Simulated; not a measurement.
In DFT-PBE with PAW potentials, Ni in the fcc (Cu type) structure (Fm-3m) relaxes to a = 3.519 Å. Ni has 12 nearest neighbours from 2.49 Å (cuboctahedral).

Electronic character: metallic (no gap). The magnetic state found is ferromagnetic.

An equation-of-state fit gives a bulk modulus of 200 GPa. The relaxed-ion elastic constants in GPa are C11 = 277, C12 = 159, C44 = 132. The elastic constants imply a Debye temperature near 490 K.

Measured, for comparison: a (Å) 3.508 [static lattice; 0 K; as given in Daniel Mejia-Rodriguez, S. B. Trickey, Physical review. B. (2018), arXiv:1807.09216] against 3.519; B₀ (GPa) 192 [static lattice; 0 K; as given in Daniel Mejia-Rodriguez, S. B. Trickey, Physical review. B. (2018), arXiv:1807.09216] against 200; C11 (GPa) 261 [0 K or low temperature; 0 K; as given in Changle Li, Song Lu, Levente Vitos, Scripta Materialia (2021), arXiv:2102.01972] against 277. The calculation is for a static lattice.

The PBE relaxation kept the symmetry of its start. The final state is ferromagnetic, chosen from 3 collinear starts compared on coarse meshes (ties went to the first, and starts can fall back to one state), not a proven ground state. Textbook magnetic order: ferromagnetic. As this level gives no gap, shear constants depend on the k-mesh and smearing (Fermi–Dirac, 0.1 eV here). On the denser mesh and wider smearing of the elastic run this cell carries a stress of 0.4 GPa.

Potentials: the later of the program's two PAW sets.
